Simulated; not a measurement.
# CH₂Al (doublet): PBE, r2SCAN, PBE0, B3LYP, wB97M-V, B2PLYP, RPA-PBE over vertical spin and charge gaps, cc-pVDZ

Aim: run CH₂Al (doublet) with these functionals over vertical spin and charge gaps, and hold them against the top wave-function level at the same points.

Computed with an electronic-structure code, Gaussian basis. Level: cc-pVDZ, all electrons in the functionals, frozen cores in the correlation of double hybrids and RPA.

To be run: PBE, r2SCAN, PBE0, B3LYP, wB97M-V, B2PLYP, RPA-PBE, at charge 0, doublet; charge 0, quartet; charge 1, singlet; charge 1, triplet.

7 further runs of the same task are left out: 2 for a known fault of the program, 5 set aside as unsound or not needed.

### Step 1. What is computed

The geometry is a PBE0/def2-TZVP stationary point (not a proven minimum).

4 atoms, charge 0, spin multiplicity 2.

Atoms are counted from 1 here; the program's logs count them from 0.

Bond lengths: Al1–C2 1.836 Å, Al1–H3 1.585 Å, C2–H4 1.088 Å. Angles: C2–Al1–H3 133.0°, Al1–C2–H4 142.5°.

Coordinates:

```
Al    0.0000   -0.1078    0.5675
C     0.0000    0.1965   -1.2432
H     0.0000    0.8566    1.8248
H     0.0000   -0.3133   -2.2039
```

No dispersion term is added; wB97M-V holds VV10 nonlocal correlation. B3LYP takes the VWN-RPA correlation.

The geometry shown and the zero of energy belong to the point charge 0, doublet. The yardstick, RCCSDTQ, and other wave-function levels (R restricted, U unrestricted, valence and pair active spaces) come from earlier runs.

### Step 2. PBE, charge 0, doublet

in.yaml

```yaml
crystal:
  periodic: [false, false, false]
  atoms:
    - {symbol: Al, position_ang: [0.000000, -0.107766, 0.567543]}
    - {symbol: C, position_ang: [0.000000, 0.196499, -1.243154]}
    - {symbol: H, position_ang: [0.000000, 0.856616, 1.824835]}
    - {symbol: H, position_ang: [0.000000, -0.313339, -2.203862]}
basis:
  gaussian: {orbitals: cc-pVDZ}
magnetization: {spin_polarized: true, initial_magnetization: 1}
hamiltonian: {xc: {name: PBE}}
output: {orbitals: {seedname: orbitals}}
```

Started as:

```sh
$ dft run in.yaml --threads 1 --pin off --events-out ev --progress --plain --max-ram 4096MiB --backend cpu
```

Standard output (excerpt; [...] marks lines left out):

```text
Functional definition: PBE
  name "PBE"
  cite "Perdew, Burke & Ernzerhof, Phys. Rev. Lett. 77, 3865 (1996) doi:10.1103/PhysRevLett.77.3865"
  parent pbe
[...]
549 factors; their error is unknown
[...]
mean field -7656.79865611 eV, -281.3821606476 hartree, gradient 2.1e-5 eV, S^2 0.850872; 6 other end points of the search recorded, 0 dependent functions left out
reference -7656.79869021 eV, -281.3821619007 hartree; 11, 10 occupied and 31, 32 virtual orbitals, 549 factors
Total energy: -7656.79869021 eV, -281.3821619007 hartree
```

Run time: 1.8 s. Hardware: 1 thread of AMD EPYC 7R13, shared host.

From the report: ⟨S²⟩ of the determinant 0.851 (pure doublet: 0.75).

### Step 3. PBE, charge 0, quartet

Changes to in.yaml since step 2:

```diff
@@ -9,3 +9,3 @@
   gaussian: {orbitals: cc-pVDZ}
-magnetization: {spin_polarized: true, initial_magnetization: 1}
+magnetization: {spin_polarized: true, initial_magnetization: 3}
 hamiltonian: {xc: {name: PBE}}
```

Same command.

Standard output (excerpt; [...] marks lines left out):

```text
Functional definition: PBE
  name "PBE"
  cite "Perdew, Burke & Ernzerhof, Phys. Rev. Lett. 77, 3865 (1996) doi:10.1103/PhysRevLett.77.3865"
  parent pbe
[...]
549 factors; their error is unknown
[...]
mean field -7655.58833364 eV, -281.3376821172 hartree, gradient 4.1e-5 eV, S^2 3.756234; 0 other end points of the search recorded, 0 dependent functions left out
reference -7655.58837052 eV, -281.3376834723 hartree; 12, 9 occupied and 30, 33 virtual orbitals, 549 factors
Total energy: -7655.58837052 eV, -281.3376834723 hartree
```

Wall time 0.66 s (1 thread of AMD EPYC 7R13, shared host).

From the report: ⟨S²⟩ of the determinant 3.756 (pure quartet: 3.75).

From charge 0, doublet: +1.210 eV.

### Step 4. PBE, charge 1, singlet

Changes to in.yaml since step 3:

```diff
@@ -9,3 +9,4 @@
   gaussian: {orbitals: cc-pVDZ}
-magnetization: {spin_polarized: true, initial_magnetization: 3}
+total_charge: 1
+magnetization: {spin_polarized: true, initial_magnetization: 0}
 hamiltonian: {xc: {name: PBE}}
```

The command is unchanged.

Standard output (excerpt; [...] marks lines left out):

```text
Functional definition: PBE
  name "PBE"
  cite "Perdew, Burke & Ernzerhof, Phys. Rev. Lett. 77, 3865 (1996) doi:10.1103/PhysRevLett.77.3865"
  parent pbe
[...]
549 factors; their error is unknown
[...]
mean field -7648.43296608 eV, -281.0747272095 hartree, gradient 7.0e-6 eV, S^2 0.954654; 11 other end points of the search recorded, 0 dependent functions left out
reference -7648.43300237 eV, -281.0747285430 hartree; 10, 10 occupied and 32, 32 virtual orbitals, 549 factors
Total energy: -7648.43300237 eV, -281.0747285430 hartree
```

Run time: 5.5 s. Hardware: 1 thread of AMD EPYC 7R13, shared host.

From the report: ⟨S²⟩ of the determinant 0.955 (pure singlet: 0.00). The determinant is far from a pure spin state, so its energy mixes those of several spin states (harmless only where they are near-degenerate, as at dissociation).

From charge 0, doublet: +8.366 eV.

### Step 5. PBE, charge 1, triplet

Changes to in.yaml since step 4:

```diff
@@ -10,3 +10,3 @@
 total_charge: 1
-magnetization: {spin_polarized: true, initial_magnetization: 0}
+magnetization: {spin_polarized: true, initial_magnetization: 2}
 hamiltonian: {xc: {name: PBE}}
```

Launched as before.

Standard output (excerpt; [...] marks lines left out):

```text
Functional definition: PBE
  name "PBE"
  cite "Perdew, Burke & Ernzerhof, Phys. Rev. Lett. 77, 3865 (1996) doi:10.1103/PhysRevLett.77.3865"
  parent pbe
[...]
549 factors; their error is unknown
[...]
mean field -7648.79782566 eV, -281.0881355517 hartree, gradient 1.0e-5 eV, S^2 2.005374; 0 other end points of the search recorded, 0 dependent functions left out
reference -7648.79786358 eV, -281.0881369451 hartree; 11, 9 occupied and 31, 33 virtual orbitals, 549 factors
Total energy: -7648.79786358 eV, -281.0881369451 hartree
```

It took 0.7 s on 1 thread of AMD EPYC 7R13, shared host.

From the report: ⟨S²⟩ of the determinant 2.005 (pure triplet: 2.00).

From charge 0, doublet: +8.001 eV.

### Step 6. r2SCAN, charge 0, doublet

Changes to in.yaml since step 5:

```diff
@@ -9,5 +9,4 @@
   gaussian: {orbitals: cc-pVDZ}
-total_charge: 1
-magnetization: {spin_polarized: true, initial_magnetization: 2}
-hamiltonian: {xc: {name: PBE}}
-output: {orbitals: {seedname: orbitals}}
+magnetization: {spin_polarized: true, initial_magnetization: 1}
+hamiltonian: {xc: {name: r2SCAN}}
+output: {forces: true}
```

Launched as before.

Standard output:

```text
Functional definition: r2SCAN
  name "r2SCAN"
  cite "Furness, Kaplan, Ning, Perdew & Sun, J. Phys. Chem. Lett. 11, 8208 (2020) doi:10.1021/acs.jpclett.0c02405"
  cite "Furness, Kaplan, Ning, Perdew & Sun, J. Phys. Chem. Lett. 11, 9248 (2020) doi:10.1021/acs.jpclett.0c03077"
  parent r2scan
  parameter k0 = 0.174
  parameter k1 = 0.065
  parameter a1 = 4.9479
  exchange = r2scan_x(k0 = k0, k1 = k1, a1 = a1)
  correlation = r2scan_c
549 factors; their error is unknown
mean field evaluation 1: about -7651.9923 eV, gradient 3.4e1 eV
mean field evaluation 2: about -7595.5486 eV, gradient 6.9e1 eV
mean field evaluation 4: about -7658.7933 eV, gradient 1.4e1 eV
mean field evaluation 8: about -7660.6761 eV, gradient 4.2e-1 eV
mean field evaluation 16: about -7660.7040 eV, gradient 2.8e-3 eV
mean field evaluation 32: about -7660.0386 eV, gradient 5.5e-1 eV
mean field -7660.70400996 eV, -281.5256797542 hartree, gradient 2.5e-5 eV, S^2 1.097885; 7 other end points of the search recorded, 0 dependent functions left out
the calculation of the forces begins
reference -7660.70402360 eV, -281.5256802555 hartree; 11, 10 occupied and 31, 32 virtual orbitals, 549 factors
Total energy: -7660.70402360 eV, -281.5256802555 hartree
Atom 0 at     0.000000    -0.107766     0.567543 Å, force     0.000000    -0.070688     0.219863 eV/Å
Atom 1 at     0.000000     0.196499    -1.243154 Å, force     0.000000     0.212823     0.083076 eV/Å
Atom 2 at     0.000000     0.856616     1.824835 Å, force    -0.000000     0.042944     0.080355 eV/Å
Atom 3 at     0.000000    -0.313339    -2.203862 Å, force    -0.000000    -0.185079    -0.383294 eV/Å
Dipole moment:    -0.000000    -0.173970     0.164545 e Å
```

Run time: 5.5 s. Hardware: 1 thread of AMD EPYC 7R13, shared host.

From the report: ⟨S²⟩ of the determinant 1.098 (pure doublet: 0.75).

### Step 7. r2SCAN, charge 0, quartet

Changes to in.yaml since step 6:

```diff
@@ -9,3 +9,3 @@
   gaussian: {orbitals: cc-pVDZ}
-magnetization: {spin_polarized: true, initial_magnetization: 1}
+magnetization: {spin_polarized: true, initial_magnetization: 3}
 hamiltonian: {xc: {name: r2SCAN}}
```

Launched as before.

Standard output:

```text
Functional definition: r2SCAN
  name "r2SCAN"
  cite "Furness, Kaplan, Ning, Perdew & Sun, J. Phys. Chem. Lett. 11, 8208 (2020) doi:10.1021/acs.jpclett.0c02405"
  cite "Furness, Kaplan, Ning, Perdew & Sun, J. Phys. Chem. Lett. 11, 9248 (2020) doi:10.1021/acs.jpclett.0c03077"
  parent r2scan
  parameter k0 = 0.174
  parameter k1 = 0.065
  parameter a1 = 4.9479
  exchange = r2scan_x(k0 = k0, k1 = k1, a1 = a1)
  correlation = r2scan_c
549 factors; their error is unknown
mean field evaluation 1: about -7657.5208 eV, gradient 1.8e1 eV
mean field evaluation 2: about -7656.0765 eV, gradient 2.3e1 eV
mean field evaluation 4: about -7659.7345 eV, gradient 5.7e-1 eV
mean field evaluation 8: about -7659.7145 eV, gradient 6.0e-2 eV
mean field evaluation 16: about -7659.7146 eV, gradient 3.5e-5 eV
mean field -7659.71458035 eV, -281.4893188870 hartree, gradient 3.5e-5 eV, S^2 3.761900; 0 other end points of the search recorded, 0 dependent functions left out
the calculation of the forces begins
reference -7659.71459440 eV, -281.4893194030 hartree; 12, 9 occupied and 30, 33 virtual orbitals, 549 factors
Total energy: -7659.71459440 eV, -281.4893194030 hartree
Atom 0 at     0.000000    -0.107766     0.567543 Å, force     0.000000    -1.220710     2.235983 eV/Å
Atom 1 at     0.000000     0.196499    -1.243154 Å, force     0.000000     0.454528    -1.794783 eV/Å
Atom 2 at     0.000000     0.856616     1.824835 Å, force    -0.000000     0.620785     0.008487 eV/Å
Atom 3 at     0.000000    -0.313339    -2.203862 Å, force    -0.000000     0.145398    -0.449687 eV/Å
Dipole moment:    -0.000000     0.002585    -0.253951 e Å
```

Run time: 1.7 s. Hardware: 1 thread of AMD EPYC 7R13, shared host.

From the report: ⟨S²⟩ of the determinant 3.762 (pure quartet: 3.75).

From charge 0, doublet: +0.989 eV.

### Step 8. r2SCAN, charge 1, singlet

Changes to in.yaml since step 7:

```diff
@@ -9,3 +9,4 @@
   gaussian: {orbitals: cc-pVDZ}
-magnetization: {spin_polarized: true, initial_magnetization: 3}
+total_charge: 1
+magnetization: {spin_polarized: true, initial_magnetization: 0}
 hamiltonian: {xc: {name: r2SCAN}}
```

Launched as before.

Standard output:

```text
Functional definition: r2SCAN
  name "r2SCAN"
  cite "Furness, Kaplan, Ning, Perdew & Sun, J. Phys. Chem. Lett. 11, 8208 (2020) doi:10.1021/acs.jpclett.0c02405"
  cite "Furness, Kaplan, Ning, Perdew & Sun, J. Phys. Chem. Lett. 11, 9248 (2020) doi:10.1021/acs.jpclett.0c03077"
  parent r2scan
  parameter k0 = 0.174
  parameter k1 = 0.065
  parameter a1 = 4.9479
  exchange = r2scan_x(k0 = k0, k1 = k1, a1 = a1)
  correlation = r2scan_c
549 factors; their error is unknown
mean field evaluation 1: about -7590.0633 eV, gradient 7.6e1 eV
mean field evaluation 2: about -7424.2311 eV, gradient 9.0e1 eV
mean field evaluation 4: about -7637.0340 eV, gradient 3.6e1 eV
mean field evaluation 8: about -7651.4631 eV, gradient 5.7e-1 eV
mean field evaluation 16: about -7651.4403 eV, gradient 7.9e-5 eV
mean field evaluation 32: about -7652.4501 eV, gradient 8.6e-6 eV
mean field evaluation 64: about -7651.2614 eV, gradient 4.9e0 eV
mean field evaluation 96: about -7652.3423 eV, gradient 1.4e0 eV
mean field -7652.45007280 eV, -281.2223531583 hartree, gradient 7.7e-7 eV, S^2 0.976758; 9 other end points of the search recorded, 0 dependent functions left out
the calculation of the forces begins
reference -7652.45008617 eV, -281.2223536498 hartree; 10, 10 occupied and 32, 32 virtual orbitals, 549 factors
Total energy: -7652.45008617 eV, -281.2223536498 hartree
Atom 0 at     0.000000    -0.107766     0.567543 Å, force    -0.000001     1.154254     1.249749 eV/Å
Atom 1 at     0.000000     0.196499    -1.243154 Å, force     0.000001    -0.728511    -0.766193 eV/Å
Atom 2 at     0.000000     0.856616     1.824835 Å, force     0.000000    -0.618197     0.121554 eV/Å
Atom 3 at     0.000000    -0.313339    -2.203862 Å, force    -0.000001     0.192453    -0.605110 eV/Å
Dipole moment:     0.000000    -0.401970     0.205052 e Å
```

Wall time 13 s (1 thread of AMD EPYC 7R13, shared host).

From the report: ⟨S²⟩ of the determinant 0.977 (pure singlet: 0.00). The determinant is far from a pure spin state, so its energy mixes those of several spin states (harmless only where they are near-degenerate, as at dissociation).

From charge 0, doublet: +8.254 eV.

### Step 9. r2SCAN, charge 1, triplet

Changes to in.yaml since step 8:

```diff
@@ -10,4 +10,3 @@
 total_charge: 1
-magnetization: {spin_polarized: true, initial_magnetization: 0}
+magnetization: {spin_polarized: true, initial_magnetization: 2}
 hamiltonian: {xc: {name: r2SCAN}}
-output: {forces: true}
```

Launched as before.

Standard output (excerpt; [...] marks lines left out):

```text
Functional definition: r2SCAN
  name "r2SCAN"
  cite "Furness, Kaplan, Ning, Perdew & Sun, J. Phys. Chem. Lett. 11, 8208 (2020) doi:10.1021/acs.jpclett.0c02405"
  cite "Furness, Kaplan, Ning, Perdew & Sun, J. Phys. Chem. Lett. 11, 9248 (2020) doi:10.1021/acs.jpclett.0c03077"
  parent r2scan
[...]
549 factors; their error is unknown
[...]
mean field -7652.78937644 eV, -281.2348223371 hartree, gradient 6.6e-5 eV, S^2 2.010615; 0 other end points of the search recorded, 0 dependent functions left out
reference -7652.78939014 eV, -281.2348228408 hartree; 11, 9 occupied and 31, 33 virtual orbitals, 549 factors
Total energy: -7652.78939014 eV, -281.2348228408 hartree
```

Wall time 1.8 s (1 thread of AMD EPYC 7R13, shared host).

From the report: ⟨S²⟩ of the determinant 2.011 (pure triplet: 2.00).

From charge 0, doublet: +7.915 eV.

### Step 10. PBE0, charge 0, doublet

Changes to in.yaml since step 9:

```diff
@@ -9,4 +9,4 @@
   gaussian: {orbitals: cc-pVDZ}
-total_charge: 1
-magnetization: {spin_polarized: true, initial_magnetization: 2}
-hamiltonian: {xc: {name: r2SCAN}}
+magnetization: {spin_polarized: true, initial_magnetization: 1}
+hamiltonian: {xc: {name: PBE0}}
+output: {forces: true, orbitals: {seedname: orbitals}}
```

Launched as before.

Standard output:

```text
Functional definition: PBE0
  name "PBE0"
  cite "Adamo & Barone, J. Chem. Phys. 110, 6158 (1999) doi:10.1063/1.478522"
  cite "Perdew, Burke & Ernzerhof, Phys. Rev. Lett. 77, 3865 (1996) doi:10.1103/PhysRevLett.77.3865"
  parent pbe
  parameter a = 0.25
  parameter kappa = 0.804
  parameter beta = 0.06672455060314922
  exchange = (1 - a)*pbe_x(kappa = kappa, mu = beta*pi^2/3) + a*exact_x
  correlation = pbe_c(beta = beta)
401 factors; integrals over basis functions are off by at most 1.0e-3 eV
mean field evaluation 1: about -7650.6193 eV, gradient 3.1e1 eV
mean field evaluation 2: about -7621.3052 eV, gradient 5.7e1 eV
mean field evaluation 4: about -7657.2385 eV, gradient 4.0e0 eV
mean field evaluation 8: about -7657.4501 eV, gradient 4.1e-1 eV
mean field evaluation 16: about -7657.5300 eV, gradient 1.4e-1 eV
mean field evaluation 32: about -7657.4049 eV, gradient 2.3e-1 eV
mean field -7657.53214135 eV, -281.4091157329 hartree, gradient 1.2e-5 eV, S^2 1.113550; 4 other end points of the search recorded, 0 dependent functions left out
the calculation of the forces begins
reference -7657.53216773 eV, -281.4091167022 hartree; 11, 10 occupied and 31, 32 virtual orbitals, 401 factors
Total energy: -7657.53216773 eV, -281.4091167022 hartree
Atom 0 at     0.000000    -0.107766     0.567543 Å, force     0.000000    -0.109545     0.188814 eV/Å
Atom 1 at     0.000000     0.196499    -1.243154 Å, force    -0.000000     0.223853     0.069375 eV/Å
Atom 2 at     0.000000     0.856616     1.824835 Å, force     0.000000     0.068029     0.095171 eV/Å
Atom 3 at     0.000000    -0.313339    -2.203862 Å, force     0.000000    -0.182336    -0.353360 eV/Å
Dipole moment:    -0.000000    -0.167217     0.160386 e Å
```

Run time: 1.8 s. Hardware: 1 thread of AMD EPYC 7R13, shared host.

From the report: ⟨S²⟩ of the determinant 1.114 (pure doublet: 0.75).

### Step 11. PBE0, charge 0, quartet

Changes to in.yaml since step 10:

```diff
@@ -9,3 +9,3 @@
   gaussian: {orbitals: cc-pVDZ}
-magnetization: {spin_polarized: true, initial_magnetization: 1}
+magnetization: {spin_polarized: true, initial_magnetization: 3}
 hamiltonian: {xc: {name: PBE0}}
```

Launched as before.

Standard output:

```text
Functional definition: PBE0
  name "PBE0"
  cite "Adamo & Barone, J. Chem. Phys. 110, 6158 (1999) doi:10.1063/1.478522"
  cite "Perdew, Burke & Ernzerhof, Phys. Rev. Lett. 77, 3865 (1996) doi:10.1103/PhysRevLett.77.3865"
  parent pbe
  parameter a = 0.25
  parameter kappa = 0.804
  parameter beta = 0.06672455060314922
  exchange = (1 - a)*pbe_x(kappa = kappa, mu = beta*pi^2/3) + a*exact_x
  correlation = pbe_c(beta = beta)
401 factors; integrals over basis functions are off by at most 1.0e-3 eV
mean field evaluation 1: about -7654.8334 eV, gradient 1.6e1 eV
mean field evaluation 2: about -7655.0400 eV, gradient 1.5e1 eV
mean field evaluation 4: about -7656.5193 eV, gradient 3.1e-1 eV
mean field evaluation 8: about -7656.5695 eV, gradient 4.1e-2 eV
mean field evaluation 16: about -7656.5695 eV, gradient 4.9e-5 eV
mean field -7656.56954619 eV, -281.3737410133 hartree, gradient 4.9e-5 eV, S^2 3.758049; 0 other end points of the search recorded, 0 dependent functions left out
the calculation of the forces begins
reference -7656.56957408 eV, -281.3737420382 hartree; 12, 9 occupied and 30, 33 virtual orbitals, 401 factors
Total energy: -7656.56957408 eV, -281.3737420382 hartree
Atom 0 at     0.000000    -0.107766     0.567543 Å, force    -0.000000    -1.199839     2.158681 eV/Å
Atom 1 at     0.000000     0.196499    -1.243154 Å, force    -0.000000     0.418918    -1.748617 eV/Å
Atom 2 at     0.000000     0.856616     1.824835 Å, force     0.000000     0.620462     0.021030 eV/Å
Atom 3 at     0.000000    -0.313339    -2.203862 Å, force     0.000000     0.160459    -0.431094 eV/Å
Dipole moment:    -0.000000     0.001646    -0.241636 e Å
```

Wall time 1 s (1 thread of AMD EPYC 7R13, shared host).

From the report: ⟨S²⟩ of the determinant 3.758 (pure quartet: 3.75).

From charge 0, doublet: +0.963 eV.

### Step 12. PBE0, charge 1, singlet

Changes to in.yaml since step 11:

```diff
@@ -9,3 +9,4 @@
   gaussian: {orbitals: cc-pVDZ}
-magnetization: {spin_polarized: true, initial_magnetization: 3}
+total_charge: 1
+magnetization: {spin_polarized: true, initial_magnetization: 0}
 hamiltonian: {xc: {name: PBE0}}
```

Same command.

Standard output:

```text
Functional definition: PBE0
  name "PBE0"
  cite "Adamo & Barone, J. Chem. Phys. 110, 6158 (1999) doi:10.1063/1.478522"
  cite "Perdew, Burke & Ernzerhof, Phys. Rev. Lett. 77, 3865 (1996) doi:10.1103/PhysRevLett.77.3865"
  parent pbe
  parameter a = 0.25
  parameter kappa = 0.804
  parameter beta = 0.06672455060314922
  exchange = (1 - a)*pbe_x(kappa = kappa, mu = beta*pi^2/3) + a*exact_x
  correlation = pbe_c(beta = beta)
401 factors; integrals over basis functions are off by at most 1.0e-3 eV
mean field evaluation 1: about -7642.6916 eV, gradient 2.9e1 eV
mean field evaluation 2: about -7628.2790 eV, gradient 4.4e1 eV
mean field evaluation 4: about -7648.4028 eV, gradient 1.0e0 eV
mean field evaluation 8: about -7648.4614 eV, gradient 2.9e-2 eV
mean field evaluation 16: about -7648.6320 eV, gradient 1.1e0 eV
mean field evaluation 32: about -7648.4536 eV, gradient 2.1e-1 eV
mean field -7649.26945485 eV, -281.1054676046 hartree, gradient 7.5e-6 eV, S^2 0.963234; 5 other end points of the search recorded, 0 dependent functions left out
the calculation of the forces begins
reference -7649.26948178 eV, -281.1054685943 hartree; 10, 10 occupied and 32, 32 virtual orbitals, 401 factors
Total energy: -7649.26948178 eV, -281.1054685943 hartree
Atom 0 at     0.000000    -0.107766     0.567543 Å, force     0.000001     1.130637     1.158571 eV/Å
Atom 1 at     0.000000     0.196499    -1.243154 Å, force    -0.000002    -0.675729    -0.719373 eV/Å
Atom 2 at     0.000000     0.856616     1.824835 Å, force    -0.000000    -0.606557     0.144650 eV/Å
Atom 3 at     0.000000    -0.313339    -2.203862 Å, force     0.000001     0.151649    -0.583847 eV/Å
Dipole moment:     0.000000    -0.406067     0.221390 e Å
```

Run time: 2.7 s. Hardware: 1 thread of AMD EPYC 7R13, shared host.

From the report: ⟨S²⟩ of the determinant 0.963 (pure singlet: 0.00). The determinant is far from a pure spin state, so its energy mixes those of several spin states (harmless only where they are near-degenerate, as at dissociation).

From charge 0, doublet: +8.263 eV.

### Step 13. PBE0, charge 1, triplet

Changes to in.yaml since step 12:

```diff
@@ -10,4 +10,4 @@
 total_charge: 1
-magnetization: {spin_polarized: true, initial_magnetization: 0}
+magnetization: {spin_polarized: true, initial_magnetization: 2}
 hamiltonian: {xc: {name: PBE0}}
-output: {forces: true, orbitals: {seedname: orbitals}}
+output: {orbitals: {seedname: orbitals}}
```

Same command.

Standard output (excerpt; [...] marks lines left out):

```text
Functional definition: PBE0
  name "PBE0"
  cite "Adamo & Barone, J. Chem. Phys. 110, 6158 (1999) doi:10.1063/1.478522"
  cite "Perdew, Burke & Ernzerhof, Phys. Rev. Lett. 77, 3865 (1996) doi:10.1103/PhysRevLett.77.3865"
  parent pbe
[...]
401 factors; integrals over basis functions are off by at most 1.0e-3 eV
[...]
mean field -7649.66948282 eV, -281.1201683612 hartree, gradient 4.2e-5 eV, S^2 2.006572; 0 other end points of the search recorded, 0 dependent functions left out
reference -7649.66951072 eV, -281.1201693868 hartree; 11, 9 occupied and 31, 33 virtual orbitals, 401 factors
Total energy: -7649.66951072 eV, -281.1201693868 hartree
```

It took 0.91 s on 1 thread of AMD EPYC 7R13, shared host.

From the report: ⟨S²⟩ of the determinant 2.007 (pure triplet: 2.00).

From charge 0, doublet: +7.863 eV.

(Part 1 of 3 ends here.)
